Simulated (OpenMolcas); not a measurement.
**A workflow on C3H4O (cyclopropanone)**

Wanted: the energy (HF/ANO-RCC-VDZ), then the excited states (CASSCF(2,2)/ANO-RCC-VDZ) of C3H4O (cyclopropanone). 

Program for the calculation: OpenMolcas 26.06.

**What was measured.**

From NIST CCCBDB, for the gas: dipole moment 2.67 D.

The runs below are set against these values where they give the same quantity.

## (1) Starting point

The species is C3H4O (8 atoms), meant as a singlet with charge 0. As SMILES, `O=C1CC1`. The shape is that of a PBE0-D4/def2-TZVP optimisation.

Bond lengths: O1–C2 1.191 Å, C2–C3 1.461 Å, C2–C4 1.461 Å, C3–C4 1.559 Å, C3–H5 1.085 Å, C3–H6 1.085 Å, C4–H7 1.085 Å, C4–H8 1.085 Å. Some angles: O1–C2–C3 147.8°, O1–C2–C4 147.8°, C3–C2–C4 64.5°, C2–C3–C4 57.8°, C2–C4–C3 57.8°, C2–C3–H5 118.8°, C2–C3–H6 118.8°, C4–C3–H5 117.6°, C4–C3–H6 117.6°, C2–C4–H7 118.8°.

## (2) A single-point energy at HF/ANO-RCC-VDZ (DKH2, RICD fitting) (run 1)

The input, step1.input:

```
>>> EXPORT MOLCAS_PRINT=2

&GATEWAY
  Coord
  8
  angstrom
  O       -1.866360       0.508710       0.864370
  C       -0.817550       0.222830       0.378650
  C        0.531030       0.648400       0.010540
  C        0.011210      -0.796200      -0.261680
  H        0.656030       1.307070      -0.842670
  H        1.269970       0.777560       0.794590
  H       -0.199200      -1.069440      -1.290510
  H        0.414850      -1.598930       0.346710
  Basis=ANO-RCC-VDZ
  Group=NoSym
  RICD

&SEWARD

&SCF
  PrOrbitals=0
```

Run with:

```bash
$ export MOLCAS_MEM=1860
$ pymolcas step1.input > step1.log
```

What it wrote:

```text
--- Start Module: gateway ---
[...]
--- Stop Module: gateway /rc=_RC_ALL_IS_WELL_ ---
--- Start Module: seward ---
[...]
      Basis functions           44
--- Stop Module: seward /rc=_RC_ALL_IS_WELL_ ---
--- Start Module: scf ---
[...]
       Convergence after  12 Iterations
[...]
::    Total SCF energy                               -190.7755363140
[...]
      Total spin, S                                     0.0000000000
[...]
      Total electronic charge=   30.000000
      Total            charge=   -0.000000
[...]
      Dipole Moment (debye):
      Origin of the operator (angstrom)=   -0.5533    0.1508    0.2562
                   X=  3.1774E+00               Y= -8.6608E-01               Z= -1.4715E+00           Total=  3.6072E+00
      Quadrupole Moment (debye*angstrom):
[...]
--- Stop Module: scf /rc=_RC_ALL_IS_WELL_ ---
[...]
```

Run time: 2.3 s. Hardware: 1 thread of Arm Neoverse V1, shared host; peak memory 0.081 GiB.

## (3) The excited states at CASSCF(2,2)/ANO-RCC-VDZ (DKH2, RICD fitting, 3 states averaged) (run 2)

The input, step2.inp:

```
* C3H4O CASSCF

&GATEWAY
  Coord
  8
  angstrom
  O       -1.866360       0.508710       0.864370
  C       -0.817550       0.222830       0.378650
  C        0.531030       0.648400       0.010540
  C        0.011210      -0.796200      -0.261680
  H        0.656030       1.307070      -0.842670
  H        1.269970       0.777560       0.794590
  H       -0.199200      -1.069440      -1.290510
  H        0.414850      -1.598930       0.346710
  Basis
  ANO-RCC-VDZ
  Group
  NoSym
  RICD

&SEWARD

&RASSCF
  FileOrb
  $CurrDir/step1.ScfOrb
  Spin
  1
  Nactel
  2 0 0
  Inactive
  14
  Ras2
  2
  CIRoot
  3 3 1
  OrbListing
  Nothing
  OrbAppear
  Compact
```

Run with:

```bash
$ export MOLCAS_MEM=1860
$ pymolcas step2.inp > step2.log
```

What it wrote:

```text
--- Start Module: gateway ---

                                              &GATEWAY

                       available to each process: 1.9 GB of memory, 1 thread

++    Symmetry information:
      ---------------------

                    Character Table for C1

                             E
                    a        1  x, y, xy, Rz, z, xz, Ry, yz, Rx, I
--

++    Basis set information:
      ----------------------

      Basis set label: O.ANO-RCC...3S2P.

      Electronic valence basis set:
      ------------------
      Associated Effective Charge   8.000000 au
      Associated Actual Charge      8.000000 au
      Nuclear Model: Point charge

      Shell  nPrim  nBasis  Cartesian Spherical Contaminant
         s      14       3        X
         p       9       2        X

      Basis set label: C.ANO-RCC...3S2P.

      Electronic valence basis set:
      ------------------
      Associated Effective Charge   6.000000 au
      Associated Actual Charge      6.000000 au
      Nuclear Model: Point charge

      Shell  nPrim  nBasis  Cartesian Spherical Contaminant
         s      14       3        X
         p       9       2        X

      Basis set label: H.ANO-RCC...2S.

[... 222 lines left out ...]
                                         RASSCF iterations: Energy and convergence statistics
[... 20 lines left out ...]
      printout of CI-coefficients larger than  0.05 for root  1
[... 6 lines left out ...]
      printout of CI-coefficients larger than  0.05 for root  2
[... 6 lines left out ...]
      printout of CI-coefficients larger than  0.05 for root  3
[... 6 lines left out ...]
      Natural orbitals and occupation numbers for root  1
[... 9 lines left out ...]
      *                                                    Final results                                                     *
[... 16 lines left out ...]
      Final state energy(ies):
[... 4 lines left out ...]
::    RASSCF root number  3 Total energy:   -190.15507555
[... 77 lines left out ...]
      Von Neumann Entropy (Root   2) =  1.00000
[... 105 lines left out ...]
      Dipole Moment (debye):
[... 24 lines left out ...]
      Electronic  -7.7195  -5.6898  -6.0223  -6.0224  -1.2236  -1.0495  -1.2235  -1.0494

      Total        0.2805   0.3102  -0.0223  -0.0224  -0.2236  -0.0495  -0.2235  -0.0494
--

      Natural Bond Order analysis for root number:  3

++    Natural Bond Order analysis
      ---------------------------
      Based on LoProp computed density
      -------------------------------------------------------------------------------------
      Atom A       Atom B       Bond Order
      -------------------------------------------------------------------------------------
      NBO located      0.997 non-bonded electrons on atom O1
      NBO located      1.003 non-bonded electrons on atom O1
      NBO located      0.994 non-bonded electrons on atom C2
      NBO located      0.992 non-bonded electrons on atom C3
      NBO located      0.992 non-bonded electrons on atom C4
      The remaining   10.585 electrons are to be considered as diffuse
--

--

      Average orbitals are written to the RASORB file
      Natural orbitals for root   1 are written to the RASORB.1 file
      Natural orbitals for root   2 are written to the RASORB.2 file
      Natural orbitals for root   3 are written to the RASORB.3 file
      Spin density orbitals for root   1 are written to the SPDORB.1 file
      Spin density orbitals for root   2 are written to the SPDORB.2 file
      Spin density orbitals for root   3 are written to the SPDORB.3 file

--- Stop Module: rasscf /rc=_RC_NOT_CONVERGED_ ---
           step2.RasOrb.3 step2.rasscf.h5 step2.SpdOrb.1 step2.SpdOrb.2 step2.SpdOrb.3 xmldump
--- Module rasscf spent 9 seconds ---

.#######################.
.# Convergence problem #.
.#######################.

    Timing: Wall=10.96 User=9.53 System=1.40
```

It took 11 s on 1 thread of Arm Neoverse V1, shared host; peak memory 0.083 GiB.

No converged result was reached.

## (4) Summary of results

```
                            quantity                      value
 run 1, HF/ANO-RCC-VDZ: total energy              -190.77554 Eh
run 1, HF/ANO-RCC-VDZ: dipole moment                     3.61 D
  run 1, HF/ANO-RCC-VDZ: HOMO energy                  -10.86 eV
  run 1, HF/ANO-RCC-VDZ: LUMO energy                    2.28 eV
run 1, HF/ANO-RCC-VDZ: HOMO–LUMO gap                   13.13 eV
      run 2, CASSCF(2,2)/ANO-RCC-VDZ  no result (not converged)
```

In words: At HF/ANO-RCC-VDZ: Experiment gives 2.67 D for the dipole moment (NIST CCCBDB), so the computed value is 0.94 D (35 %) too high. 1 of the 2 runs did not end normally.
